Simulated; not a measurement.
# MgSiH₂ (triplet): correlated methods under varied settings at scale of all distances = 1.981

What do other methods and options give for MgSiH₂ (triplet) at this geometry, and how long do they take?

The runs use an electronic-structure code, Gaussian basis; the settings change from run to run.

23 further runs of the same task are left out: 4 for a known fault of the program, 13 that didn't finish, 6 set aside as unsound or not needed. Runs told in other sessions of the task aren't counted.

## (1) The system

The geometry derives from a PBE0/def2-TZVP stationary point (not a proven minimum). All distances are scaled together.

4 atoms, charge 0, spin multiplicity 3.

Atoms are counted from 1 here; the program's logs count them from 0.

No contacts short enough for the rule that draws bonds.

Coordinates:

```
Si    0.0000   -0.1649    2.3280
Mg    0.0000    0.1082   -2.6231
H     0.0000    1.9929    4.3707
H     0.0000   -0.0086   -5.9862
```

## (2) NEVPT4(SD)(2,5)/STO-3G

The input, in.yaml:

```yaml
crystal:
  periodic: [false, false, false]
  atoms:
    - {symbol: Si, position_ang: [0.000000, -0.164863, 2.327986]}
    - {symbol: Mg, position_ang: [0.000000, 0.108216, -2.623094]}
    - {symbol: H, position_ang: [0.000000, 1.992916, 4.370726]}
    - {symbol: H, position_ang: [0.000000, -0.008619, -5.986249]}
basis:
  gaussian: {orbitals: STO-3G, fitting: {mean_field: def2-universal-jkfit}, point_charges: [{charge: 1.00, position_ang: [4.051, 0.781, 0.203]}]}
magnetization: {spin_polarized: false, initial_magnetization: 2}
correlation: {method: fic_nevpt4_sd, electrons: valence, active_space: {window: {electrons: 2, orbitals: 5}, states: [{multiplicity: 3, weights: [1, 0.5, 1]}], root: 1}}
scf: {lower_state_search: light}
```

Run with:

```console
> dft run in.yaml --threads 1 --pin off --events-out ev --progress --plain --max-ram 2393MiB
```

The log of the run:

```text
Functional definition: HF
  name "HF"
  cite "Fock, Z. Phys. 61, 126 (1930) doi:10.1007/BF01340294"
  parent pbe
  exchange = exact_x
  correlation = 0
276 factors; integrals over basis functions are off by at most 7.9e-3 eV
mean field evaluation 1: about -13144.5078 eV, gradient 1.3e1 eV
mean field evaluation 2: about -13120.9179 eV, gradient 2.4e1 eV
mean field evaluation 4: about -13147.9787 eV, gradient 1.0e1 eV
mean field evaluation 8: about -13148.5539 eV, gradient 1.0e1 eV
mean field evaluation 16: about -13150.6294 eV, gradient 8.1e-2 eV
mean field evaluation 32: about -13151.4279 eV, gradient 3.8e0 eV
mean field evaluation 64: about -13147.6533 eV, gradient 7.7e0 eV
mean field evaluation 96: about -13152.1191 eV, gradient 4.2e-2 eV
mean field -13152.11918306 eV, -483.3314651510 hartree, gradient 4.3e-6 eV, S^2 2.000000; 16 other end points of the search recorded, 0 dependent functions left out
reference -13152.11918306 eV, -483.3314651510 hartree; 15, 13 occupied and 5, 7 virtual orbitals, 276 factors
state -13150.47178452 eV, -483.2709243713 hartree
state -13150.36836566 eV, -483.2671237980 hartree
state -13149.32189540 eV, -483.2286667255 hartree
state -13150.47178452 eV, -483.2709243713 hartree; corrected -13155.10002001 eV, -483.4410088882 hartree
state -13150.36836566 eV, -483.2671237980 hartree; corrected -13154.99689473 eV, -483.4372191043 hartree
state -13149.32189540 eV, -483.2286667255 hartree; corrected -13154.30195097 eV, -483.4116803921 hartree
WARN: 1 active orbitals are nearly empty or full. The corrections depend on them more than the energy does, and are more stable in an active space without them
Total energy: -13154.99689473 eV, -483.4372191043 hartree
```

Run time: 0.84 s. Hardware: 1 thread of Arm Neoverse V2, shared host.

From the report: 25 determinants; active occupations (of the averaged states) 1.00, 0.40, 0.40, 0.20, 0.00. The report marks this result as in doubt.

## (3) CASSCF(4,8)/STO-3G

The input, in.yaml:

```yaml
crystal:
  periodic: [false, false, false]
  atoms:
    - {symbol: Si, position_ang: [0.000000, -0.164863, 2.327986]}
    - {symbol: Mg, position_ang: [0.000000, 0.108216, -2.623094]}
    - {symbol: H, position_ang: [0.000000, 1.992916, 4.370726]}
    - {symbol: H, position_ang: [0.000000, -0.008619, -5.986249]}
basis:
  gaussian: {orbitals: STO-3G}
magnetization: {spin_polarized: false, initial_magnetization: 2}
correlation: {active_space: {window: {electrons: 4, orbitals: 8}}}
output: {forces: true}
```

The command is unchanged.

The log of the run, shortened:

```text
Functional definition: HF
  name "HF"
  cite "Fock, Z. Phys. 61, 126 (1930) doi:10.1007/BF01340294"
  parent pbe
[...]
193 factors; integrals over basis functions are off by at most 7.6e-5 eV
[...]
mean field -13151.99969669 eV, -483.3270741076 hartree, gradient 1.2e-6 eV, S^2 2.000000; 12 other end points of the search recorded, 0 dependent functions left out
reference -13151.99969669 eV, -483.3270741076 hartree; 15, 13 occupied and 5, 7 virtual orbitals, 193 factors
state -13154.37866958 eV, -483.4144997489 hartree
[...]
the orbitals are reached from a further start. From the first start the search ends at -13154.37863820 eV, -483.4144985958 hartree
[...]
Total energy: -13154.37866958 eV, -483.4144997489 hartree
Atom 0 at     0.000000    -0.164863     2.327986 Å, force    -0.000000     0.477658     0.450009 eV/Å
Atom 1 at     0.000000     0.108216    -2.623094 Å, force     0.000000    -0.001996    -0.052315 eV/Å
Atom 2 at     0.000000     1.992916     4.370726 Å, force     0.000000    -0.477549    -0.452098 eV/Å
Atom 3 at     0.000000    -0.008619    -5.986249 Å, force    -0.000000     0.001887     0.054404 eV/Å
Dipole moment:     0.000000    -0.047429    -0.025823 e Å
```

It took 2.2 s on 1 thread of Arm Neoverse V2, shared host.

From the report: 784 determinants; active occupations 1.31, 1.00, 1.00, 0.69, 0.00, 0.00, 0.00, 0.00.

## (4) CCSDT(Q)/B on UHF/6-31G

The input, in.yaml:

```yaml
crystal:
  periodic: [false, false, false]
  atoms:
    - {symbol: Si, position_ang: [0.000000, -0.164863, 2.327986]}
    - {symbol: Mg, position_ang: [0.000000, 0.108216, -2.623094]}
    - {symbol: H, position_ang: [0.000000, 1.992916, 4.370726]}
    - {symbol: H, position_ang: [0.000000, -0.008619, -5.986249]}
basis:
  gaussian: {orbitals: 6-31G}
magnetization: {spin_polarized: true, initial_magnetization: 2}
correlation: {method: ccsdt_q_b, electrons: outside_noble_gas, diis_vectors: 1}
scf: {lower_state_search: light}
```

Launched as before.

The log of the run, shortened:

```text
Functional definition: HF
  name "HF"
  cite "Fock, Z. Phys. 61, 126 (1930) doi:10.1007/BF01340294"
  parent pbe
[...]
587 factors; integrals over basis functions are off by at most 1.2e-7 eV
[...]
mean field -13317.88818983 eV, -489.4233637873 hartree, gradient 4.2e-6 eV, S^2 2.986010; 38 other end points of the search recorded, 0 dependent functions left out
determinant -13317.88818983 eV, -489.4233637873 hartree, with singles and doubles -13319.49110919 eV, -489.4822699875 hartree
determinant -13317.86502584 eV, -489.4225125265 hartree, with singles and doubles -13319.47885926 eV, -489.4818198107 hartree
determinant -13317.82701778 eV, -489.4211157559 hartree, with singles and doubles -13319.35157711 eV, -489.4771422780 hartree
determinant -13317.77695366 eV, -489.4192759334 hartree, with singles and doubles -13319.30816354 eV, -489.4755468589 hartree
[...]
determinant -13317.57176848 eV, -489.4117355173 hartree, with singles and doubles -13319.09032875 eV, -489.4675415778 hartree
determinant -13317.39468289 eV, -489.4052277417 hartree, with singles and doubles -13319.57714595 eV, -489.4854317800 hartree
determinant -13316.13286971 eV, -489.3588569630 hartree, with singles and doubles -13319.55820971 eV, -489.4847358860 hartree
10 core orbitals not correlated: weight in the atoms' cores, before any rotation towards them, 1.000 or more for the frozen orbitals, at most 0.000 for the correlated occupied ones
reference -13317.88818983 eV, -489.4233637873 hartree; 5, 3 occupied and 15, 17 virtual orbitals, 587 factors
second order -0.88764746 eV of doubles, -0.00000000 eV of singles
cycle   1  -1.24756050 eV  change   -3.6e-1 eV  update   8.6e-2
[...]
the amplitudes didn't converge, or were refused; trying again from the screening CCSD amplitudes
[...]
cycle  63  -1.77685033 eV  change   -1.0e-8 eV  update   3.8e-7
perturbative correction -0.00115730 eV, -0.0000425301 hartree
Total energy: -13319.66619746 eV, -489.4887043628 hartree
```

It took 32 s on 1 thread of Arm Neoverse V2, shared host.

From the report: ⟨S²⟩ of the determinant 2.986 (pure triplet: 2.00); correlation -1.7780 eV; T1 0.086; largest double amplitude 0.34. The determinant of CCSDT(Q)/B (⟨S²⟩ 2.99) is far from a pure spin state, so its energy mixes those of several spin states; high orders of coupled cluster remove much of that, low ones don't.

## (5) BCCD(T) on UHF/6-31G

in.yaml: that of step 4 with these lines changed.

```diff
@@ -10,3 +10,2 @@
 magnetization: {spin_polarized: true, initial_magnetization: 2}
-correlation: {method: ccsdt_q_b, electrons: outside_noble_gas, diis_vectors: 1}
-scf: {lower_state_search: light}
+correlation: {method: bccd_t, electrons: all}
```

Same command.

The log of the run, shortened:

```text
Functional definition: HF
  name "HF"
  cite "Fock, Z. Phys. 61, 126 (1930) doi:10.1007/BF01340294"
  parent pbe
[...]
337 factors; integrals over basis functions are off by at most 4.0e-4 eV
[...]
mean field -13317.88815146 eV, -489.4233623774 hartree, gradient 4.1e-6 eV, S^2 2.986024; 38 other end points of the search recorded, 0 dependent functions left out
determinant -13317.88815146 eV, -489.4233623774 hartree, with singles and doubles -13319.65733127 eV, -489.4883785362 hartree
determinant -13317.86498529 eV, -489.4225110361 hartree, with singles and doubles -13319.64784102 eV, -489.4880297759 hartree
determinant -13317.82685111 eV, -489.4211096311 hartree, with singles and doubles -13319.51727748 eV, -489.4832316544 hartree
determinant -13317.77691457 eV, -489.4192744970 hartree, with singles and doubles -13319.47415075 eV, -489.4816467763 hartree
[...]
determinant -13317.82685111 eV, -489.4211096311 hartree, with singles and doubles -13319.51879040 eV, -489.4832872529 hartree
determinant -13317.77691457 eV, -489.4192744970 hartree, with singles and doubles -13319.47683798 eV, -489.4817455300 hartree
determinant -13317.57564427 eV, -489.4118779500 hartree, with singles and doubles -13319.26191050 eV, -489.4738470910 hartree
determinant -13317.57161995 eV, -489.4117300588 hartree, with singles and doubles -13319.25633087 eV, -489.4736420434 hartree
determinant -13317.39457725 eV, -489.4052238595 hartree, with singles and doubles -13319.73769642 eV, -489.4913319009 hartree
reference -13317.88815146 eV, -489.4233623774 hartree; 15, 13 occupied and 15, 17 virtual orbitals, 337 factors
second order -1.06657416 eV of doubles, -0.00000000 eV of singles
cycle   1  -2.06172656 eV  change   -1.7e-1 eV  update   7.1e-2
[...]
cycle  27  -1.88988038 eV  change    4.8e-6 eV  update   6.4e-6
perturbative correction -0.04205293 eV, -0.0015454168 hartree
Total energy: -13319.82008478 eV, -489.4943596172 hartree
```

Wall time 42 s (1 thread of Arm Neoverse V2, shared host).

From the report: ⟨S²⟩ of the determinant 2.986 (pure triplet: 2.00); correlation -1.9319 eV; largest double amplitude 0.17. The determinant of BCCD(T) (⟨S²⟩ 2.99) is far from a pure spin state, so its energy mixes those of several spin states; that is harmless only where they are near-degenerate.

## (6) The runs in one table

Where basis and cores are those of an earlier FCI/6-31G run (-13319.6668 eV), and the records show the same count of frozen orbitals and kind of state, the miss against it is given; a blank cell means that this couldn't be shown. † marks a result that the program doubts.

```csv
level,correlated,functions,energy (eV),from FCI (meV),time
"NEVPT4(SD)(2,5)/STO-3G (excited root 1 of an average, beside a point charge) †",valence,20,-13154.9969,,0.84 s
"CASSCF(4,8)/STO-3G",,20,-13154.3787,,2.2 s
CCSDT(Q)/B on UHF/6-31G,outside noble gas,30,-13319.6662,0.6,32 s
BCCD(T) on UHF/6-31G,all,30,-13319.8201,,42 s
```

## (7) Outcome

```
quantity                                                                                   value
    runs                                                                                       4
quickest  NEVPT4(SD)(2,5)/STO-3G (excited root 1 of an average, beside a point charge) †, 0.84 s
 slowest                                                              BCCD(T) on UHF/6-31G, 42 s
```

In words: Total energies in different bases, with other cores or another treatment of relativity can't be set against each other. BCCD(T) on UHF/6-31G took 50 times as long as NEVPT4(SD)(2,5)/STO-3G (excited root 1 of an average, beside a point charge) †; the jobs differ in more than the method.
